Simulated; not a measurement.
# BPHO (doublet): one geometry, many settings at a displaced geometry (v1)

What do other methods and options give for BPHO (doublet) at this geometry, and how long do they take?

The runs use an electronic-structure code, Gaussian basis; the settings change from run to run.

25 further runs of the same task are left out: 9 that didn't finish, 16 set aside as unsound or not needed.

## (1) The system

The geometry is a PBE0/def2-TZVP stationary point (not a proven minimum) with its atoms shifted at random (size 0.040 Å).

4 atoms, charge 0, spin multiplicity 2.

Atoms are counted from 1 here; the program's logs count them from 0.

Bond lengths: O1–B2 1.323 Å, O1–H4 0.935 Å, B2–P3 1.782 Å. Angles: B2–O1–H4 117.1°, O1–B2–P3 178.3°.

## (2) CCSD on ROHF/cc-pVDZ

Input file in.yaml:

```yaml
crystal:
  periodic: [false, false, false]
  atoms:
    - {symbol: O, position_ang: [0.002347, -0.255367, 0.990166]}
    - {symbol: B, position_ang: [0.001483, -0.197726, -0.331595]}
    - {symbol: P, position_ang: [0.049474, -0.103201, -2.110374]}
    - {symbol: H, position_ang: [-0.053303, 0.556294, 1.451804]}
basis:
  gaussian: {orbitals: cc-pVDZ}
magnetization: {spin_polarized: false, initial_magnetization: 1}
correlation: {method: ccsd, electrons: valence}
accuracy: high
output: {forces: true}
```

Launch:

```
dft run in.yaml --threads 1 --pin off --events-out ev --progress --plain --max-ram 2393MiB
```

What it wrote (excerpt; [...] marks lines left out):

```text
Functional definition: HF
  name "HF"
  cite "Fock, Z. Phys. 61, 126 (1930) doi:10.1007/BF01340294"
  parent pbe
[...]
1032 factors; integrals over basis functions are off by at most 3.2e-9 eV
[...]
mean field -11996.61749432 eV, -440.8675613169 hartree, gradient 1.3e-8 eV, S^2 0.750000; 5 other end points of the search recorded, 0 dependent functions left out
[...]
determinant -11996.61749432 eV, -440.8675613169 hartree, with singles and doubles -12006.91290201 eV, -441.2459105710 hartree
determinant -11996.43052722 eV, -440.8606904027 hartree, with singles and doubles -12006.65457501 eV, -441.2364172289 hartree
determinant -11996.61749432 eV, -440.8675613169 hartree, with singles and doubles -12006.91375226 eV, -441.2459418172 hartree
determinant -11996.43052722 eV, -440.8606904027 hartree, with singles and doubles -12006.65487287 eV, -441.2364281748 hartree
7 core orbitals not correlated: weight in the atoms' cores, before any rotation towards them, 1.000 or more for the frozen orbitals, at most 0.000 for the correlated occupied ones
reference -11996.61749432 eV, -440.8675613169 hartree; 8, 7 occupied and 36, 37 virtual orbitals, 1032 factors
second order -9.55501302 eV of doubles, -0.05357162 eV of singles
cycle   1  -10.29625986 eV  change   -1.9e-6 eV  update   6.3e-6
[...]
cycle  20  -10.29625723 eV  change  -5.3e-10 eV  update   1.3e-9
[...]
Total energy: -12006.91375155 eV, -441.2459417910 hartree
Atom 0 at     0.002347    -0.255367     0.990166 Å, force     0.081827    -1.852436    -0.597562 eV/Å
Atom 1 at     0.001483    -0.197726    -0.331595 Å, force     0.078475     0.227147    -0.619014 eV/Å
Atom 2 at     0.049474    -0.103201    -2.110374 Å, force    -0.044969    -0.051440     0.482894 eV/Å
Atom 3 at    -0.053303     0.556294     1.451804 Å, force    -0.115333     1.676729     0.733682 eV/Å
Dipole moment:    -0.033540     0.295558     0.589448 e Å
```

It took 22 s on 1 thread of Arm Neoverse V1, shared host; peak memory 0.26 GiB.

From the report: correlation -10.2963 eV; T1 0.022; largest double amplitude 0.09.

## (3) CCSD(T) on ROHF/cc-pVDZ

Changes to in.yaml since step 2:

```diff
@@ -10,4 +10,3 @@
 magnetization: {spin_polarized: false, initial_magnetization: 1}
-correlation: {method: ccsd, electrons: valence}
-accuracy: high
-output: {forces: true}
+correlation: {method: ccsd_t, electrons: valence, diis_vectors: 4}
+scf: {omitted_lower_state_checks: [cluster_reference]}
```

Same command.

What it wrote (excerpt; [...] marks lines left out):

```text
Functional definition: HF
  name "HF"
  cite "Fock, Z. Phys. 61, 126 (1930) doi:10.1007/BF01340294"
  parent pbe
[...]
496 factors; integrals over basis functions are off by at most 1.2e-3 eV
[...]
mean field -11996.61745734 eV, -440.8675599580 hartree, gradient 1.5e-6 eV, S^2 0.750000; 4 other end points of the search recorded, 0 dependent functions left out
7 core orbitals not correlated: weight in the atoms' cores, before any rotation towards them, 1.000 or more for the frozen orbitals, at most 0.000 for the correlated occupied ones
reference -11996.61745734 eV, -440.8675599580 hartree; 8, 7 occupied and 36, 37 virtual orbitals, 496 factors
second order -9.55498150 eV of doubles, -0.05357163 eV of singles
cycle   1  -9.92681572 eV  change   -3.2e-1 eV  update   9.2e-2
[...]
cycle  12  -10.29625620 eV  change    6.6e-6 eV  update   1.9e-5
perturbative correction -0.35978832 eV, -0.0132219769 hartree
Total energy: -12007.27350186 eV, -441.2591623711 hartree
Checks for a lower state left out: cluster_reference
```

It took 2.2 s on 1 thread of Arm Neoverse V1, shared host.

From the report: correlation -10.6560 eV; T1 0.022; largest double amplitude 0.09.

## (4) BCCD(T) on UHF/6-31G

Input file in.yaml:

```yaml
crystal:
  periodic: [false, false, false]
  atoms:
    - {symbol: O, position_ang: [0.002347, -0.255367, 0.990166]}
    - {symbol: B, position_ang: [0.001483, -0.197726, -0.331595]}
    - {symbol: P, position_ang: [0.049474, -0.103201, -2.110374]}
    - {symbol: H, position_ang: [-0.053303, 0.556294, 1.451804]}
basis:
  gaussian: {orbitals: 6-31G}
magnetization: {spin_polarized: true, initial_magnetization: 1}
correlation: {method: bccd_t, electrons: valence}
```

Launched as before.

What it wrote (excerpt; [...] marks lines left out):

```text
Functional definition: HF
  name "HF"
  cite "Fock, Z. Phys. 61, 126 (1930) doi:10.1007/BF01340294"
  parent pbe
[...]
373 factors; integrals over basis functions are off by at most 2.6e-4 eV
[...]
mean field -11994.01622776 eV, -440.7719665341 hartree, gradient 4.7e-6 eV, S^2 0.792838; 10 other end points of the search recorded, 0 dependent functions left out
determinant -11994.01622776 eV, -440.7719665341 hartree, with singles and doubles -12000.26265293 eV, -441.0015184248 hartree
determinant -11993.79942623 eV, -440.7639992248 hartree, with singles and doubles -11999.96114511 eV, -440.9904382168 hartree
determinant -11991.07093828 eV, -440.6637291420 hartree, with singles and doubles -11997.55994321 eV, -440.9021956749 hartree
determinant -11990.62728129 eV, -440.6474250484 hartree, with singles and doubles -11996.13567560 eV, -440.8498548054 hartree
determinant -11994.01622776 eV, -440.7719665341 hartree, with singles and doubles -12000.26552426 eV, -441.0016239446 hartree
determinant -11993.79942623 eV, -440.7639992248 hartree, with singles and doubles -11999.96196717 eV, -440.9904684270 hartree
7 core orbitals not correlated: weight in the atoms' cores, before any rotation towards them, 1.000 or more for the frozen orbitals, at most 0.000 for the correlated occupied ones
reference -11994.01622776 eV, -440.7719665341 hartree; 8, 7 occupied and 18, 19 virtual orbitals, 373 factors
second order -5.78006948 eV of doubles, -0.00000000 eV of singles
cycle   1  -6.21703554 eV  change    3.2e-2 eV  update   2.1e-2
[...]
cycle  10  -6.20928203 eV  change   -6.1e-6 eV  update   1.3e-5
perturbative correction -0.23472560 eV, -0.0086260068 hartree
Total energy: -12000.46023540 eV, -441.0087794469 hartree
```

It took 2.7 s on 1 thread of Arm Neoverse V1, shared host.

From the report: ⟨S²⟩ of the determinant 0.793 (pure doublet: 0.75); correlation -6.4440 eV; largest double amplitude 0.11.

## (5) BCCD on UHF/6-31G

Changes to in.yaml since step 4:

```diff
@@ -8,4 +8,4 @@
 basis:
-  gaussian: {orbitals: 6-31G}
+  gaussian: {orbitals: 6-31G, fitting: {mean_field: def2-universal-jkfit}}
 magnetization: {spin_polarized: true, initial_magnetization: 1}
-correlation: {method: bccd_t, electrons: valence}
+correlation: {method: bccd, electrons: outside_noble_gas}
```

Launched as before.

What it wrote (excerpt; [...] marks lines left out):

```text
Functional definition: HF
  name "HF"
  cite "Fock, Z. Phys. 61, 126 (1930) doi:10.1007/BF01340294"
  parent pbe
[...]
298 factors; integrals over basis functions are off by at most 1.8e-2 eV
[...]
mean field -11994.01537676 eV, -440.7719352605 hartree, gradient 1.8e-6 eV, S^2 0.792895; 10 other end points of the search recorded, 0 dependent functions left out
determinant -11994.01537676 eV, -440.7719352605 hartree, with singles and doubles -12000.26176756 eV, -441.0014858884 hartree
determinant -11993.79856287 eV, -440.7639674968 hartree, with singles and doubles -11999.96025785 eV, -440.9904056107 hartree
determinant -11991.06974360 eV, -440.6636852383 hartree, with singles and doubles -11997.55878151 eV, -440.9021529832 hartree
determinant -11990.62614884 eV, -440.6473834317 hartree, with singles and doubles -11996.13463852 eV, -440.8498166934 hartree
determinant -11994.01537676 eV, -440.7719352605 hartree, with singles and doubles -12000.26464283 eV, -441.0015915525 hartree
determinant -11993.79856287 eV, -440.7639674968 hartree, with singles and doubles -11999.96108171 eV, -440.9904358869 hartree
7 core orbitals not correlated: weight in the atoms' cores, before any rotation towards them, 1.000 or more for the frozen orbitals, at most 0.000 for the correlated occupied ones
reference -11994.01537676 eV, -440.7719352605 hartree; 8, 7 occupied and 18, 19 virtual orbitals, 298 factors
second order -5.77977198 eV of doubles, -0.00000000 eV of singles
cycle   1  -6.21700384 eV  change    3.2e-2 eV  update   2.1e-2
[...]
cycle  10  -6.20924993 eV  change   -6.1e-6 eV  update   1.3e-5
Total energy: -12000.22462670 eV, -441.0001209867 hartree
```

Run time: 2.2 s. Hardware: 1 thread of Arm Neoverse V1, shared host.

From the report: ⟨S²⟩ of the determinant 0.793 (pure doublet: 0.75); correlation -6.2092 eV; largest double amplitude 0.11.

## (6) HF/cc-pVDZ

Input file in.yaml:

```yaml
crystal:
  periodic: [false, false, false]
  atoms:
    - {symbol: O, position_ang: [0.002347, -0.255367, 0.990166]}
    - {symbol: B, position_ang: [0.001483, -0.197726, -0.331595]}
    - {symbol: P, position_ang: [0.049474, -0.103201, -2.110374]}
    - {symbol: H, position_ang: [-0.053303, 0.556294, 1.451804]}
basis:
  gaussian: {orbitals: cc-pVDZ}
magnetization: {spin_polarized: false, initial_magnetization: 1}
hamiltonian: {xc: hf}
scf: {lower_state_search: off}
output: {orbitals: {seedname: orbitals}}
```

The command is unchanged.

What it wrote:

```text
Functional definition: HF
  name "HF"
  cite "Fock, Z. Phys. 61, 126 (1930) doi:10.1007/BF01340294"
  parent pbe
  exchange = exact_x
  correlation = 0
these checks for a lower state are left out or cut short: stability, starts, cluster_reference, orbital_swaps, neighbouring_geometries, increment
496 factors; integrals over basis functions are off by at most 1.2e-3 eV
mean field evaluation 1: about -11994.9583 eV, gradient 2.6e1 eV
mean field evaluation 2: about -11995.0144 eV, gradient 2.7e1 eV
mean field evaluation 4: about -11996.5766 eV, gradient 2.6e0 eV
mean field evaluation 8: about -11996.6158 eV, gradient 3.1e-1 eV
mean field evaluation 16: about -11996.6175 eV, gradient 1.5e-6 eV
mean field -11996.61745734 eV, -440.8675599580 hartree, gradient 1.5e-6 eV, S^2 0.750000; 0 other end points of the search recorded, 0 dependent functions left out
reference -11996.61745734 eV, -440.8675599580 hartree; 15, 14 occupied and 36, 37 virtual orbitals, 496 factors
Total energy: -11996.61745734 eV, -440.8675599580 hartree
Checks for a lower state left out: stability, starts, cluster_reference, orbital_swaps, neighbouring_geometries, increment
```

It took 0.3 s on 1 thread of Arm Neoverse V1, shared host.

## (7) MP2 on ROHF/STO-3G

Changes to in.yaml since step 6:

```diff
@@ -8,6 +8,5 @@
 basis:
-  gaussian: {orbitals: cc-pVDZ}
+  gaussian: {orbitals: STO-3G}
 magnetization: {spin_polarized: false, initial_magnetization: 1}
-hamiltonian: {xc: hf}
-scf: {lower_state_search: off}
-output: {orbitals: {seedname: orbitals}}
+correlation: {method: mp2, electrons: outside_noble_gas}
+output: {forces: true}
```

Same command.

What it wrote (excerpt; [...] marks lines left out):

```text
Functional definition: HF
  name "HF"
  cite "Fock, Z. Phys. 61, 126 (1930) doi:10.1007/BF01340294"
  parent pbe
[...]
244 factors; integrals over basis functions are off by at most 6.3e-5 eV
[...]
mean field -11854.42115919 eV, -435.6419423848 hartree, gradient 1.5e-6 eV, S^2 0.750000; 4 other end points of the search recorded, 0 dependent functions left out
[...]
7 core orbitals not correlated: weight in the atoms' cores, before any rotation towards them, 1.000 or more for the frozen orbitals, at most 0.000 for the correlated occupied ones
reference -11854.42115919 eV, -435.6419423848 hartree; 8, 7 occupied and 5, 6 virtual orbitals, 244 factors
second order -3.45850198 eV of doubles, -0.01002926 eV of singles
[...]
Total energy: -11857.88969042 eV, -435.7694085568 hartree
Atom 0 at     0.002347    -0.255367     0.990166 Å, force     0.300411    -4.793821    -1.786909 eV/Å
Atom 1 at     0.001483    -0.197726    -0.331595 Å, force     0.126395     0.716482    -4.112228 eV/Å
Atom 2 at     0.049474    -0.103201    -2.110374 Å, force    -0.120217    -0.314576     3.783773 eV/Å
Atom 3 at    -0.053303     0.556294     1.451804 Å, force    -0.306588     4.391916     2.115364 eV/Å
Dipole moment:    -0.027128     0.272154     0.349087 e Å
```

Wall time 0.45 s (1 thread of Arm Neoverse V1, shared host).

## (8) BCCD on UHF/cc-pVDZ

Changes to in.yaml since step 7:

```diff
@@ -8,5 +8,6 @@
 basis:
-  gaussian: {orbitals: STO-3G}
-magnetization: {spin_polarized: false, initial_magnetization: 1}
-correlation: {method: mp2, electrons: outside_noble_gas}
-output: {forces: true}
+  gaussian: {orbitals: cc-pVDZ}
+magnetization: {spin_polarized: true, initial_magnetization: 1}
+correlation: {method: bccd, electrons: outside_noble_gas}
+accuracy: high
+scf: {lower_state_search: off}
```

Launched as before.

What it wrote (excerpt; [...] marks lines left out):

```text
Functional definition: HF
  name "HF"
  cite "Fock, Z. Phys. 61, 126 (1930) doi:10.1007/BF01340294"
  parent pbe
[...]
1032 factors; integrals over basis functions are off by at most 3.2e-9 eV
[...]
mean field -11996.71303237 eV, -440.8710722753 hartree, gradient 3.9e-8 eV, S^2 0.776759; 0 other end points of the search recorded, 0 dependent functions left out
7 core orbitals not correlated: weight in the atoms' cores, before any rotation towards them, 1.000 or more for the frozen orbitals, at most 0.000 for the correlated occupied ones
reference -11996.71303237 eV, -440.8710722753 hartree; 8, 7 occupied and 36, 37 virtual orbitals, 1032 factors
second order -9.48834683 eV of doubles, -0.00000000 eV of singles
cycle   1  -9.83384291 eV  change   -3.5e-1 eV  update   9.3e-2
[...]
cycle  33  -10.17365247 eV  change    1.3e-9 eV  update   1.3e-9
Total energy: -12006.88668483 eV, -441.2449471076 hartree
Checks for a lower state left out: stability, starts, cluster_reference, orbital_swaps, neighbouring_geometries, increment
```

Run time: 7.5 s. Hardware: 1 thread of Arm Neoverse V1, shared host; peak memory 0.27 GiB.

From the report: ⟨S²⟩ of the determinant 0.777 (pure doublet: 0.75); correlation -10.1737 eV; largest double amplitude 0.09.

## (9) MRCISD+Q(5,8)/STO-3G

Input file in.yaml:

```yaml
crystal:
  periodic: [false, false, false]
  atoms:
    - {symbol: O, position_ang: [0.002347, -0.255367, 0.990166]}
    - {symbol: B, position_ang: [0.001483, -0.197726, -0.331595]}
    - {symbol: P, position_ang: [0.049474, -0.103201, -2.110374]}
    - {symbol: H, position_ang: [-0.053303, 0.556294, 1.451804]}
basis:
  gaussian: {orbitals: STO-3G}
magnetization: {spin_polarized: false, initial_magnetization: 1}
correlation: {method: fic_mrcisd_q, electrons: valence, active_space: {window: {electrons: 5, orbitals: 8}}}
```

Same command.

What it wrote (excerpt; [...] marks lines left out):

```text
Functional definition: HF
  name "HF"
  cite "Fock, Z. Phys. 61, 126 (1930) doi:10.1007/BF01340294"
  parent pbe
[...]
244 factors; integrals over basis functions are off by at most 6.3e-5 eV
[...]
mean field -11854.42115919 eV, -435.6419423848 hartree, gradient 1.5e-6 eV, S^2 0.750000; 4 other end points of the search recorded, 0 dependent functions left out
reference -11854.42115919 eV, -435.6419423848 hartree; 15, 14 occupied and 5, 6 virtual orbitals, 244 factors
state -11856.58921372 eV, -435.7216169193 hartree
contracted CI cycle   1: correlation 0.00000000 eV, 0.0000000000 hartree, residual 1.07e1 eV
contracted CI cycle   2: correlation -1.86735147 eV, -0.0686239008 hartree, residual 2.48e0 eV
contracted CI cycle   3: correlation -2.02245493 eV, -0.0743238478 hartree, residual 9.01e-1 eV
contracted CI cycle   4: correlation -2.04162898 eV, -0.0750284811 hartree, residual 3.00e-1 eV
contracted CI cycle   5: correlation -2.04360766 eV, -0.0751011963 hartree, residual 9.77e-2 eV
contracted CI cycle   6: correlation -2.04385928 eV, -0.0751104432 hartree, residual 3.28e-2 eV
contracted CI cycle   7: correlation -2.04388258 eV, -0.0751112996 hartree, residual 9.37e-3 eV
contracted CI cycle   8: correlation -2.04388438 eV, -0.0751113657 hartree, residual 2.51e-3 eV
contracted CI cycle   9: correlation -2.04388450 eV, -0.0751113701 hartree, residual 6.19e-4 eV
state -11856.58921372 eV, -435.7216169193 hartree; corrected -11858.73602840 eV, -435.8005109038 hartree
Total energy: -11858.73602840 eV, -435.8005109038 hartree
```

It took 3 s on 1 thread of Arm Neoverse V1, shared host; peak memory 0.25 GiB.

From the report: 1,568 determinants; active occupations 1.96, 1.87, 0.98, 0.13, 0.03, 0.03, 0.00, 0.00.

## (10) CCSD/cc-pVDZ

Changes to in.yaml since step 9:

```diff
@@ -8,4 +8,6 @@
 basis:
-  gaussian: {orbitals: STO-3G}
+  gaussian: {orbitals: cc-pVDZ}
 magnetization: {spin_polarized: false, initial_magnetization: 1}
-correlation: {method: fic_mrcisd_q, electrons: valence, active_space: {window: {electrons: 5, orbitals: 8}}}
+hamiltonian: {xc: {name: r2SCAN}}
+correlation: {method: ccsd, electrons: valence}
+output: {forces: true}
```

Same command.

What it wrote (excerpt; [...] marks lines left out):

```text
Functional definition: r2SCAN
  name "r2SCAN"
  cite "Furness, Kaplan, Ning, Perdew & Sun, J. Phys. Chem. Lett. 11, 8208 (2020) doi:10.1021/acs.jpclett.0c02405"
  cite "Furness, Kaplan, Ning, Perdew & Sun, J. Phys. Chem. Lett. 11, 9248 (2020) doi:10.1021/acs.jpclett.0c03077"
  parent r2scan
[...]
496 factors; integrals over basis functions are off by at most 1.2e-3 eV
[...]
mean field -12025.53292031 eV, -441.9301836226 hartree, gradient 4.4e-6 eV, S^2 0.750000; 4 other end points of the search recorded, 0 dependent functions left out
[...]
7 core orbitals not correlated: weight in the atoms' cores, before any rotation towards them, 1.000 or more for the frozen orbitals, at most 0.000 for the correlated occupied ones
reference -11996.16471023 eV, -440.8509218085 hartree; 8, 7 occupied and 36, 37 virtual orbitals, 496 factors
second order -10.08027857 eV of doubles, -0.35788768 eV of singles
cycle   1  -10.25029750 eV  change    1.8e-1 eV  update   1.0e-1
[...]
cycle  22  -10.64942482 eV  change    2.0e-8 eV  update   9.6e-8
[...]
Total energy: -12006.81413505 eV, -441.2422809523 hartree
Atom 0 at     0.002347    -0.255367     0.990166 Å, force     0.080429    -1.838422    -0.649378 eV/Å
Atom 1 at     0.001483    -0.197726    -0.331595 Å, force     0.080608     0.223874    -0.601055 eV/Å
Atom 2 at     0.049474    -0.103201    -2.110374 Å, force    -0.046471    -0.052260     0.522661 eV/Å
Atom 3 at    -0.053303     0.556294     1.451804 Å, force    -0.114567     1.666808     0.727772 eV/Å
Dipole moment:    -0.033601     0.296038     0.586770 e Å
```

Run time: 17 s. Hardware: 1 thread of Arm Neoverse V1, shared host.

From the report: correlation -10.6494 eV; T1 0.015; largest double amplitude 0.08. The orbitals are Kohn-Sham ones, so correlation energy and T1 don't compare with those on Hartree-Fock orbitals.

## (11) All runs side by side

Where basis and cores are those of an earlier UCCSDT(Q)/cc-pVDZ run (-12007.3407 eV), and the state is the same kind, the miss against it is given.

```
                            level         correlated  functions  energy (eV)  from UCCSDT(Q) (meV)    time
             CCSD on ROHF/cc-pVDZ            valence         51  -12006.9138                 426.9    22 s
          CCSD(T) on ROHF/cc-pVDZ            valence         51  -12007.2735                  67.2   2.2 s
             BCCD(T) on UHF/6-31G            valence         33  -12000.4602                         2.7 s
                BCCD on UHF/6-31G  outside noble gas         33  -12000.2246                         2.2 s
                       HF/cc-pVDZ                            51  -11996.6175               10723.2   0.3 s
               MP2 on ROHF/STO-3G  outside noble gas         20  -11857.8897                        0.45 s
              BCCD on UHF/cc-pVDZ  outside noble gas         51  -12006.8867                 454.0   7.5 s
             MRCISD+Q(5,8)/STO-3G            valence         20  -11858.7360                           3 s
CCSD/cc-pVDZ (on r2SCAN orbitals)            valence         51  -12006.8141                 526.6    17 s
```

## (12) What came out

```
quantity                       value
    runs                           9
quickest           HF/cc-pVDZ, 0.3 s
 slowest  CCSD on ROHF/cc-pVDZ, 22 s
```

In words: Total energies in different bases, with other cores or another treatment of relativity can't be set against each other. CCSD on ROHF/cc-pVDZ took 73 times as long as HF/cc-pVDZ; the jobs differ in more than the method. Among the correlated runs with a miss given, it spans +67 to +527 meV. Hartree-Fock, CASSCF and CASCI lack dynamic correlation by design. Cores frozen from Kohn-Sham orbitals shift the total energy.
